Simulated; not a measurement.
# MgNH (triplet): correlated methods under varied settings at distance N1–Mg2 = 1.882 Å

What do other methods and options give for MgNH (triplet) at this geometry, and how long do they take?

The runs use an electronic-structure code, Gaussian basis; the settings change from run to run.

29 further runs of the same task are left out: 14 for a known fault of the program, 12 that didn't finish, 3 set aside as unsound or not needed. Runs told in other sessions of the task aren't counted.

## (1) The geometry

The geometry derives from a PBE0/def2-TZVP stationary point (not a proven minimum). One bond is set to the value named and the two fragments are kept rigid.

3 atoms, charge 0, spin multiplicity 3.

Atoms are counted from 1 here; the program's logs count them from 0.

Bond lengths: N1–Mg2 1.882 Å, N1–H3 1.011 Å. Angles: Mg2–N1–H3 180.0°.

## (2) MRCISD+Q(4,6)/6-31G

in.yaml

```yaml
crystal:
  periodic: [false, false, false]
  atoms:
    - {symbol: N, position_ang: [0.000000, 0.000000, 0.290233]}
    - {symbol: Mg, position_ang: [0.000000, 0.000000, -1.591467]}
    - {symbol: H, position_ang: [0.000000, 0.000000, 1.301233]}
basis:
  gaussian: {orbitals: 6-31G}
magnetization: {spin_polarized: false, initial_magnetization: 2}
correlation: {method: fic_mrcisd_q, electrons: valence, active_space: {window: {electrons: 4, orbitals: 6}}}
accuracy: high
scf: {lower_state_search: light}
```

Started as:

```
> dft run in.yaml --threads 1 --pin off --events-out ev --progress --plain --max-ram 2393MiB
```

Log, cut to the lines that bear on the results:

```text
Functional definition: HF
  name "HF"
  cite "Fock, Z. Phys. 61, 126 (1930) doi:10.1007/BF01340294"
  parent pbe
[...]
527 factors; integrals over basis functions are off by at most 3.2e-9 eV
[...]
mean field -6926.72763762 eV, -254.5525455779 hartree, gradient 2.9e-8 eV, S^2 2.000000; 5 other end points of the search recorded, 0 dependent functions left out
reference -6926.72763762 eV, -254.5525455779 hartree; 11, 9 occupied and 13, 15 virtual orbitals, 527 factors
state -6927.52888538 eV, -254.5819908899 hartree
contracted CI cycle   1: correlation 0.00000000 eV, 0.0000000000 hartree, residual 1.20e1 eV
contracted CI cycle   2: correlation -1.92637812 eV, -0.0707930901 hartree, residual 2.41e0 eV
contracted CI cycle   3: correlation -2.06298467 eV, -0.0758132884 hartree, residual 9.79e-1 eV
contracted CI cycle   4: correlation -2.08633770 eV, -0.0766714962 hartree, residual 3.86e-1 eV
contracted CI cycle   5: correlation -2.08985278 eV, -0.0768006730 hartree, residual 1.29e-1 eV
contracted CI cycle   6: correlation -2.09017903 eV, -0.0768126625 hartree, residual 4.62e-2 eV
contracted CI cycle   7: correlation -2.09023031 eV, -0.0768145472 hartree, residual 2.16e-2 eV
contracted CI cycle   8: correlation -2.09024271 eV, -0.0768150026 hartree, residual 1.18e-2 eV
contracted CI cycle   9: correlation -2.09024659 eV, -0.0768151452 hartree, residual 6.46e-3 eV
contracted CI cycle  10: correlation -2.09024766 eV, -0.0768151847 hartree, residual 2.96e-3 eV
[...]
contracted CI cycle   2: correlation -2.07904656 eV, -0.0764035517 hartree, residual 2.40e0 eV
contracted CI cycle   3: correlation -2.19657797 eV, -0.0807227516 hartree, residual 7.81e-1 eV
contracted CI cycle   4: correlation -2.21187453 eV, -0.0812848896 hartree, residual 3.30e-1 eV
contracted CI cycle   5: correlation -2.21472400 eV, -0.0813896058 hartree, residual 1.39e-1 eV
contracted CI cycle   6: correlation -2.21515902 eV, -0.0814055925 hartree, residual 5.20e-2 eV
contracted CI cycle   7: correlation -2.21521966 eV, -0.0814078209 hartree, residual 2.00e-2 eV
contracted CI cycle   8: correlation -2.21522896 eV, -0.0814081627 hartree, residual 8.47e-3 eV
contracted CI cycle   9: correlation -2.21523064 eV, -0.0814082245 hartree, residual 3.59e-3 eV
contracted CI cycle  10: correlation -2.21523095 eV, -0.0814082359 hartree, residual 1.51e-3 eV
contracted CI cycle  11: correlation -2.21523100 eV, -0.0814082378 hartree, residual 5.84e-4 eV
contracted CI cycle  12: correlation -2.21523101 eV, -0.0814082380 hartree, residual 2.24e-4 eV
contracted CI cycle  13: correlation -2.21523101 eV, -0.0814082381 hartree, residual 8.92e-5 eV
contracted CI cycle  14: correlation -2.21523101 eV, -0.0814082381 hartree, residual 3.76e-5 eV
contracted CI cycle  15: correlation -2.21523101 eV, -0.0814082381 hartree, residual 1.44e-5 eV
state -6927.41120383 eV, -254.5776661728 hartree; corrected -6929.72251706 eV, -254.6626053672 hartree
state -6927.41120383 eV, -254.5776661728 hartree; corrected -6929.72251706 eV, -254.6626053672 hartree
WARN: the results are in doubt because another end's mean lies 0.118 eV lower, and its corrected mean 0.002 eV higher
Total energy: -6929.72251706 eV, -254.6626053672 hartree
In doubt: another end's mean lies 0.118 eV lower, and its corrected mean 0.002 eV higher
```

Wall time 3.2 s (1 thread of Arm Neoverse V2, shared host).

From the report: 225 determinants; active occupations 1.97, 1.00, 0.99, 0.02, 0.01, 0.00. The program marks this result as in doubt; its last lines say why.

## (3) HF (ROHF)/6-31G

Edit in.yaml of step 2 so:

```diff
@@ -9,4 +9,3 @@
 magnetization: {spin_polarized: false, initial_magnetization: 2}
-correlation: {method: fic_mrcisd_q, electrons: valence, active_space: {window: {electrons: 4, orbitals: 6}}}
-accuracy: high
-scf: {lower_state_search: light}
+hamiltonian: {xc: hf}
+output: {orbitals: {seedname: orbitals}}
```

Same command.

Log:

```text
Functional definition: HF
  name "HF"
  cite "Fock, Z. Phys. 61, 126 (1930) doi:10.1007/BF01340294"
  parent pbe
  exchange = exact_x
  correlation = 0
296 factors; integrals over basis functions are off by at most 2.7e-4 eV
mean field evaluation 1: about -6925.0391 eV, gradient 2.1e1 eV
mean field evaluation 2: about -6925.0801 eV, gradient 2.1e1 eV
mean field evaluation 4: about -6926.6654 eV, gradient 2.9e0 eV
mean field evaluation 8: about -6926.7266 eV, gradient 2.6e-1 eV
mean field evaluation 16: about -6921.8342 eV, gradient 2.4e1 eV
mean field -6926.72735516 eV, -254.5525351976 hartree, gradient 1.4e-5 eV, S^2 2.000000; 0 other end points of the search recorded, 0 dependent functions left out
reference -6926.72735516 eV, -254.5525351976 hartree; 11, 9 occupied and 13, 15 virtual orbitals, 296 factors
Total energy: -6926.72735516 eV, -254.5525351976 hartree
```

It took 0.15 s on 1 thread of Arm Neoverse V2, shared host.

## (4) MRCISD+Q(4,6)/6-31G

Edit in.yaml of step 3 so:

```diff
@@ -9,3 +9,2 @@
 magnetization: {spin_polarized: false, initial_magnetization: 2}
-hamiltonian: {xc: hf}
-output: {orbitals: {seedname: orbitals}}
+correlation: {method: fic_mrcisd_q, electrons: outside_noble_gas, active_space: {window: {electrons: 4, orbitals: 6}, states: [{multiplicity: 3, weights: [1, 0.5, 1, 0.5]}, {multiplicity: 5, weights: [1]}]}}
```

The command is unchanged.

Log:

```text
Functional definition: HF
  name "HF"
  cite "Fock, Z. Phys. 61, 126 (1930) doi:10.1007/BF01340294"
  parent pbe
  exchange = exact_x
  correlation = 0
501 factors; integrals over basis functions are off by at most 1.4e-7 eV
mean field evaluation 1: about -6925.0390 eV, gradient 2.1e1 eV
mean field evaluation 2: about -6925.0804 eV, gradient 2.1e1 eV
mean field evaluation 4: about -6926.6657 eV, gradient 2.9e0 eV
mean field evaluation 8: about -6926.7269 eV, gradient 2.6e-1 eV
mean field evaluation 16: about -6926.6128 eV, gradient 3.8e0 eV
mean field evaluation 32: about -6924.9474 eV, gradient 9.5e-7 eV
mean field -6926.72763760 eV, -254.5525455771 hartree, gradient 2.7e-6 eV, S^2 2.000000; 5 other end points of the search recorded, 0 dependent functions left out
reference -6926.72763760 eV, -254.5525455771 hartree; 11, 9 occupied and 13, 15 virtual orbitals, 501 factors
state -6926.93400525 eV, -254.5601294485 hartree
state -6926.66450653 eV, -254.5502255533 hartree
state -6925.49152511 eV, -254.5071192812 hartree
state -6923.16686651 eV, -254.4216896533 hartree
contracted CI cycle   1: correlation 0.00000000 eV, 0.0000000000 hartree, residual 1.32e1 eV
contracted CI cycle   2: correlation -2.37645992 eV, -0.0873332911 hartree, residual 2.86e0 eV
contracted CI cycle   3: correlation -2.53399302 eV, -0.0931225258 hartree, residual 7.58e-1 eV
contracted CI cycle   4: correlation -2.54629188 eV, -0.0935745006 hartree, residual 2.07e-1 eV
contracted CI cycle   5: correlation -2.54746361 eV, -0.0936175610 hartree, residual 8.25e-2 eV
contracted CI cycle   6: correlation -2.54763358 eV, -0.0936238070 hartree, residual 3.03e-2 eV
contracted CI cycle   7: correlation -2.54765466 eV, -0.0936245818 hartree, residual 9.55e-3 eV
contracted CI cycle   8: correlation -2.54765679 eV, -0.0936246601 hartree, residual 3.14e-3 eV
contracted CI cycle   9: correlation -2.54765701 eV, -0.0936246683 hartree, residual 1.05e-3 eV
state -6926.93400525 eV, -254.5601294485 hartree; corrected -6929.61666581 eV, -254.6587154055 hartree
contracted CI cycle   1: correlation 0.00000000 eV, 0.0000000000 hartree, residual 1.37e1 eV
contracted CI cycle   2: correlation -2.53480991 eV, -0.0931525459 hartree, residual 2.97e0 eV
contracted CI cycle   3: correlation -2.70365422 eV, -0.0993574599 hartree, residual 7.44e-1 eV
contracted CI cycle   4: correlation -2.71540053 eV, -0.0997891289 hartree, residual 2.09e-1 eV
contracted CI cycle   5: correlation -2.71653025 eV, -0.0998306452 hartree, residual 8.39e-2 eV
contracted CI cycle   6: correlation -2.71671867 eV, -0.0998375698 hartree, residual 3.17e-2 eV
contracted CI cycle   7: correlation -2.71674304 eV, -0.0998384654 hartree, residual 1.04e-2 eV
contracted CI cycle   8: correlation -2.71674558 eV, -0.0998385585 hartree, residual 3.64e-3 eV
contracted CI cycle   9: correlation -2.71674591 eV, -0.0998385707 hartree, residual 1.52e-3 eV
contracted CI cycle  10: correlation -2.71674597 eV, -0.0998385730 hartree, residual 6.39e-4 eV
state -6926.66450653 eV, -254.5502255533 hartree; corrected -6929.52743247 eV, -254.6554361409 hartree
contracted CI cycle   1: correlation 0.00000000 eV, 0.0000000000 hartree, residual 1.21e1 eV
contracted CI cycle   2: correlation -2.13755171 eV, -0.0785535766 hartree, residual 2.13e0 eV
contracted CI cycle   3: correlation -2.23190332 eV, -0.0820209340 hartree, residual 6.12e-1 eV
contracted CI cycle   4: correlation -2.23959332 eV, -0.0823035364 hartree, residual 1.68e-1 eV
contracted CI cycle   5: correlation -2.24023733 eV, -0.0823272034 hartree, residual 5.36e-2 eV
contracted CI cycle   6: correlation -2.24030843 eV, -0.0823298164 hartree, residual 1.98e-2 eV
contracted CI cycle   7: correlation -2.24031943 eV, -0.0823302205 hartree, residual 7.42e-3 eV
contracted CI cycle   8: correlation -2.24032083 eV, -0.0823302720 hartree, residual 2.54e-3 eV
contracted CI cycle   9: correlation -2.24032098 eV, -0.0823302776 hartree, residual 8.00e-4 eV
state -6925.49152511 eV, -254.5071192812 hartree; corrected -6927.83471077 eV, -254.5932297656 hartree
contracted CI cycle   1: correlation 0.00000000 eV, 0.0000000000 hartree, residual 1.24e1 eV
contracted CI cycle   2: correlation -2.15694432 eV, -0.0792662417 hartree, residual 2.45e0 eV
contracted CI cycle   3: correlation -2.28004267 eV, -0.0837900227 hartree, residual 6.89e-1 eV
contracted CI cycle   4: correlation -2.29185830 eV, -0.0842242391 hartree, residual 2.15e-1 eV
contracted CI cycle   5: correlation -2.29372903 eV, -0.0842929873 hartree, residual 1.26e-1 eV
contracted CI cycle   6: correlation -2.29423297 eV, -0.0843115065 hartree, residual 7.10e-2 eV
contracted CI cycle   7: correlation -2.29436370 eV, -0.0843163109 hartree, residual 3.00e-2 eV
contracted CI cycle   8: correlation -2.29438636 eV, -0.0843171434 hartree, residual 1.20e-2 eV
contracted CI cycle   9: correlation -2.29439015 eV, -0.0843172829 hartree, residual 4.73e-3 eV
contracted CI cycle  10: correlation -2.29439077 eV, -0.0843173056 hartree, residual 1.81e-3 eV
contracted CI cycle  11: correlation -2.29439085 eV, -0.0843173086 hartree, residual 6.34e-4 eV
state -6923.16686651 eV, -254.4216896533 hartree; corrected -6925.57285106 eV, -254.5101079546 hartree
state -6923.93596272 eV, -254.4499534178 hartree
contracted CI cycle   1: correlation 0.00000000 eV, 0.0000000000 hartree, residual 1.19e1 eV
contracted CI cycle   2: correlation -1.98126688 eV, -0.0728102148 hartree, residual 2.02e0 eV
contracted CI cycle   3: correlation -2.06798893 eV, -0.0759971913 hartree, residual 5.98e-1 eV
contracted CI cycle   4: correlation -2.07559420 eV, -0.0762766801 hartree, residual 1.80e-1 eV
contracted CI cycle   5: correlation -2.07642850 eV, -0.0763073400 hartree, residual 6.74e-2 eV
contracted CI cycle   6: correlation -2.07654830 eV, -0.0763117425 hartree, residual 2.69e-2 eV
contracted CI cycle   7: correlation -2.07656808 eV, -0.0763124694 hartree, residual 9.34e-3 eV
contracted CI cycle   8: correlation -2.07657031 eV, -0.0763125515 hartree, residual 2.81e-3 eV
contracted CI cycle   9: correlation -2.07657051 eV, -0.0763125586 hartree, residual 8.90e-4 eV
state -6923.93596272 eV, -254.4499534178 hartree; corrected -6926.09363709 eV, -254.5292464884 hartree
Total energy: -6927.77378886 eV, -254.5909909268 hartree
```

Run time: 2.4 s. Hardware: 1 thread of Arm Neoverse V2, shared host.

From the report: 56 determinants; active occupations (of the averaged states) 1.21, 1.19, 1.12, 0.41, 0.04, 0.03.

[end of part 1 of 2]
